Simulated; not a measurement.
**SiNF (triplet): one geometry, many settings**

What do other methods and options give for SiNF (triplet) at this geometry, and how long do they take?

The runs use an electronic-structure code, Gaussian basis; the settings change from run to run.

18 further runs of the same task are left out: 2 for a known fault of the program, 6 that didn't finish, 10 set aside as unsound or not needed.

**1. The system**

The geometry is a PBE0/def2-TZVP stationary point (not a proven minimum) of the parent state, kept for this charge and spin.

3 atoms, charge 0, spin multiplicity 3.

Atoms are counted from 1 here; the program's logs count them from 0.

Bond lengths: F1–Si2 1.576 Å, Si2–N3 1.557 Å. Angles: F1–Si2–N3 180.0°.

**2. CCSDT(Q)/B on UHF/6-31G**

in.yaml reads:

```yaml
crystal:
  periodic: [false, false, false]
  atoms:
    - {symbol: F, position_ang: [0.000000, 0.000000, 1.569800]}
    - {symbol: Si, position_ang: [0.000000, 0.000000, -0.006200]}
    - {symbol: N, position_ang: [0.000000, 0.000000, -1.563600]}
basis:
  gaussian: {orbitals: 6-31G}
magnetization: {spin_polarized: true, initial_magnetization: 2}
correlation: {method: ccsdt_q_b, electrons: valence}
scf: {lower_state_search: light}
```

Launch:

```
> dft run in.yaml --threads 1 --pin off --events-out ev --progress --plain --max-ram 2393MiB
```

Standard output, cut to the lines that bear on the results:

```text
Functional definition: HF
  name "HF"
  cite "Fock, Z. Phys. 61, 126 (1930) doi:10.1007/BF01340294"
  parent pbe
[...]
611 factors; integrals over basis functions are off by at most 5.4e-8 eV
[...]
mean field -12042.12768204 eV, -442.5400298677 hartree, gradient 2.6e-6 eV, S^2 2.011197; 19 other end points of the search recorded, 0 dependent functions left out
determinant -12042.12768204 eV, -442.5400298677 hartree, with singles and doubles -12049.72328658 eV, -442.8191631861 hartree
determinant -12040.64146438 eV, -442.4854123761 hartree, with singles and doubles -12048.52977366 eV, -442.7753023952 hartree
determinant -12040.47373573 eV, -442.4792484617 hartree, with singles and doubles -12047.83845496 eV, -442.7498969016 hartree
determinant -12039.86798229 eV, -442.4569874334 hartree, with singles and doubles -12047.05373864 eV, -442.7210591086 hartree
determinant -12039.85536081 eV, -442.4565236026 hartree, with singles and doubles -12047.01499208 eV, -442.7196351989 hartree
determinant -12038.98476836 eV, -442.4245299203 hartree, with singles and doubles -12045.03159301 eV, -442.6467466273 hartree
7 core orbitals not correlated: weight in the atoms' cores, before any rotation towards them, 1.000 or more for the frozen orbitals, at most 0.000 for the correlated occupied ones
reference -12042.12768204 eV, -442.5400298677 hartree; 9, 7 occupied and 15, 17 virtual orbitals, 611 factors
second order -7.38437205 eV of doubles, -0.00000000 eV of singles
cycle   1  -7.11070974 eV  change    2.7e-1 eV  update   1.4e-1
[...]
cycle  22  -7.90095991 eV  change    1.0e-6 eV  update   1.4e-6
perturbative correction -0.03797982 eV, -0.0013957328 hartree
Total energy: -12050.06662178 eV, -442.8317805219 hartree
```

It took 15 s on 1 thread of Arm Neoverse V1, shared host; peak memory 0.3 GiB.

From the report: ⟨S²⟩ of the determinant 2.011 (pure triplet: 2.00); correlation -7.9389 eV; T1 0.024; largest double amplitude 0.12.

**3. CCSD on ROHF/cc-pVDZ**

in.yaml reads:

```yaml
crystal:
  periodic: [false, false, false]
  atoms:
    - {symbol: F, position_ang: [0.000000, 0.000000, 1.569800]}
    - {symbol: Si, position_ang: [0.000000, 0.000000, -0.006200]}
    - {symbol: N, position_ang: [0.000000, 0.000000, -1.563600]}
basis:
  gaussian: {orbitals: cc-pVDZ}
magnetization: {spin_polarized: false, initial_magnetization: 2}
hamiltonian: {pseudopotentials: {relativity: scalar}}
correlation: {method: ccsd, electrons: all, diis_vectors: 2}
output: {forces: true}
```

The command is unchanged.

Standard output, cut to the lines that bear on the results:

```text
Functional definition: HF
  name "HF"
  cite "Fock, Z. Phys. 61, 126 (1930) doi:10.1007/BF01340294"
  parent pbe
[...]
450 factors; integrals over basis functions are off by at most 7.2e-4 eV
[...]
mean field -12063.36279309 eV, -443.3204058052 hartree, gradient 2.6e-6 eV, S^2 2.000000; 9 other end points of the search recorded, 0 dependent functions left out
[...]
determinant -12063.36279309 eV, -443.3204058052 hartree, with singles and doubles -12075.19253019 eV, -443.7551406250 hartree
determinant -12061.71435244 eV, -443.2598267287 hartree, with singles and doubles -12073.73938893 eV, -443.7017386687 hartree
determinant -12061.12507964 eV, -443.2381713524 hartree, with singles and doubles -12073.02890015 eV, -443.6756286876 hartree
determinant -12061.05942149 eV, -443.2357584601 hartree, with singles and doubles -12072.45637566 eV, -443.6545888008 hartree
determinant -12060.49894908 eV, -443.2151614787 hartree, with singles and doubles -12072.30773244 eV, -443.6491262631 hartree
reference -12063.36279309 eV, -443.3204058052 hartree; 16, 14 occupied and 30, 32 virtual orbitals, 450 factors
second order -11.35644487 eV of doubles, -0.09595844 eV of singles
cycle   1  -11.83282170 eV  change   -3.1e-3 eV  update   2.2e-3
[...]
cycle  15  -11.83470048 eV  change   -2.5e-7 eV  update   3.0e-7
[...]
Total energy: -12075.19749357 eV, -443.7553230258 hartree
Relativity: scalar
Atom 0 at     0.000000     0.000000     1.569800 Å, force     0.000000     0.000000     3.410528 eV/Å
Atom 1 at     0.000000     0.000000    -0.006200 Å, force    -0.000000    -0.000000     2.715934 eV/Å
Atom 2 at     0.000000     0.000000    -1.563600 Å, force    -0.000000    -0.000000    -6.126461 eV/Å
Dipole moment:     0.000000     0.000000     0.236984 e Å
```

Wall time 20 s (1 thread of Arm Neoverse V1, shared host).

From the report: correlation -11.8347 eV; T1 0.018; largest double amplitude 0.09.

**4. CCSDTQ on UHF/STO-3G**

in.yaml reads:

```yaml
crystal:
  periodic: [false, false, false]
  atoms:
    - {symbol: F, position_ang: [0.000000, 0.000000, 1.569800]}
    - {symbol: Si, position_ang: [0.000000, 0.000000, -0.006200]}
    - {symbol: N, position_ang: [0.000000, 0.000000, -1.563600]}
basis:
  gaussian: {orbitals: STO-3G}
magnetization: {spin_polarized: true, initial_magnetization: 2}
correlation: {method: ccsdtq, electrons: outside_noble_gas}
```

Launched as before.

Standard output, cut to the lines that bear on the results:

```text
Functional definition: HF
  name "HF"
  cite "Fock, Z. Phys. 61, 126 (1930) doi:10.1007/BF01340294"
  parent pbe
[...]
320 factors; integrals over basis functions are off by at most 4.1e-8 eV
[...]
mean field -11894.66997422 eV, -437.1210590557 hartree, gradient 4.6e-6 eV, S^2 2.332858; 27 other end points of the search recorded, 0 dependent functions left out
determinant -11894.66997422 eV, -437.1210590557 hartree, with singles and doubles -11898.25396104 eV, -437.2527681422 hartree
determinant -11894.66719767 eV, -437.1209570192 hartree, with singles and doubles -11898.27502704 eV, -437.2535423032 hartree
determinant -11894.51480074 eV, -437.1153565356 hartree, with singles and doubles -11898.25317635 eV, -437.2527393053 hartree
determinant -11894.10728590 eV, -437.1003806414 hartree, with singles and doubles -11897.53399026 eV, -437.2263097038 hartree
[...]
determinant -11889.33160944 eV, -436.9248777684 hartree, with singles and doubles -11891.79899317 eV, -437.0155524483 hartree
determinant -11894.66997422 eV, -437.1210590557 hartree, with singles and doubles -11898.30786090 eV, -437.2547489253 hartree
determinant -11894.66719767 eV, -437.1209570192 hartree, with singles and doubles -11898.31517981 eV, -437.2550178904 hartree
determinant -11894.51480074 eV, -437.1153565356 hartree, with singles and doubles -11898.28520424 eV, -437.2539163086 hartree
7 core orbitals not correlated: weight in the atoms' cores, before any rotation towards them, 1.000 or more for the frozen orbitals, at most 0.000 for the correlated occupied ones
reference -11894.51480074 eV, -437.1153565356 hartree; 9, 7 occupied and 3, 5 virtual orbitals, 320 factors
second order -2.77885159 eV of doubles, -0.00000000 eV of singles
cycle   1  -2.90605298 eV  change   -1.3e-1 eV  update   1.6e-1
[...]
cycle  30  -4.24129608 eV  change   -6.8e-7 eV  update   1.6e-6
Total energy: -11898.75609682 eV, -437.2712212916 hartree
```

Run time: 77 s. Hardware: 1 thread of Arm Neoverse V1, shared host; peak memory 0.76 GiB.

From the report: ⟨S²⟩ of the determinant 2.217 (pure triplet: 2.00); correlation -4.2413 eV; T1 0.064; largest double amplitude 0.19.

**5. CCSDT/6-31G**

Edit in.yaml of step 4 so:

```diff
@@ -7,4 +7,7 @@
 basis:
-  gaussian: {orbitals: STO-3G}
+  gaussian: {orbitals: 6-31G}
 magnetization: {spin_polarized: true, initial_magnetization: 2}
-correlation: {method: ccsdtq, electrons: outside_noble_gas}
+hamiltonian: {xc: {name: PBE0}}
+correlation: {method: ccsdt, electrons: outside_noble_gas}
+scf: {lower_state_search: off}
+output: {forces: true}
```

Launched as before.

Standard output, cut to the lines that bear on the results:

```text
Functional definition: PBE0
  name "PBE0"
  cite "Adamo & Barone, J. Chem. Phys. 110, 6158 (1999) doi:10.1063/1.478522"
  cite "Perdew, Burke & Ernzerhof, Phys. Rev. Lett. 77, 3865 (1996) doi:10.1103/PhysRevLett.77.3865"
  parent pbe
[...]
611 factors; integrals over basis functions are off by at most 5.4e-8 eV
[...]
mean field -12069.06507928 eV, -443.5299609575 hartree, gradient 6.2e-6 eV, S^2 2.002495; 0 other end points of the search recorded, 0 dependent functions left out
7 core orbitals not correlated: weight in the atoms' cores, before any rotation towards them, 1.000 or more for the frozen orbitals, at most 0.000 for the correlated occupied ones
reference -12041.61367814 eV, -442.5211405727 hartree; 9, 7 occupied and 15, 17 virtual orbitals, 611 factors
second order -8.11669993 eV of doubles, -0.40197755 eV of singles
cycle   1  -7.34901141 eV  change     1.1e0 eV  update   1.7e-1
[...]
cycle  25  -8.35092224 eV  change    1.3e-7 eV  update   3.3e-7
[...]
Total energy: -12049.96460038 eV, -442.8280313046 hartree
Atom 0 at     0.000000     0.000000     1.569800 Å, force     0.000000     0.000000     5.294388 eV/Å
Atom 1 at     0.000000     0.000000    -0.006200 Å, force     0.000000     0.000000     3.755730 eV/Å
Atom 2 at     0.000000     0.000000    -1.563600 Å, force     0.000000    -0.000000    -9.050118 eV/Å
Dipole moment:    -0.000000     0.000000     0.111458 e Å
Checks for a lower state left out: starts, cluster_reference, orbital_swaps, neighbouring_geometries, increment
```

Wall time 48 s (1 thread of Arm Neoverse V1, shared host); peak memory 0.54 GiB.

From the report: ⟨S²⟩ of the determinant 2.002 (pure triplet: 2.00); correlation -8.3509 eV; T1 0.012; largest double amplitude 0.12. The orbitals are Kohn-Sham ones, so correlation energy and T1 don't compare with those on Hartree-Fock orbitals.

**6. The runs in one table**

| level | correlated | functions | energy (eV) | time |
| --- | --- | --- | --- | --- |
| CCSDT(Q)/B on UHF/6-31G | valence | 31 | -12050.0666 | 15 s |
| CCSD on ROHF/cc-pVDZ (relativity set) | all | 46 | -12075.1975 | 20 s |
| CCSDTQ on UHF/STO-3G | outside noble gas | 19 | -11898.7561 | 77 s |
| CCSDT/6-31G (on PBE0 orbitals) | outside noble gas | 31 | -12049.9646 | 48 s |

**7. What came out**

| quantity | value |
| --- | --- |
| runs | 4 |
| quickest | CCSDT(Q)/B on UHF/6-31G, 15 s |
| slowest | CCSDTQ on UHF/STO-3G, 77 s |

In words: Total energies in different bases, with other cores or another treatment of relativity can't be set against each other. CCSDTQ on UHF/STO-3G took 5 times as long as CCSDT(Q)/B on UHF/6-31G; the jobs differ in more than the method.
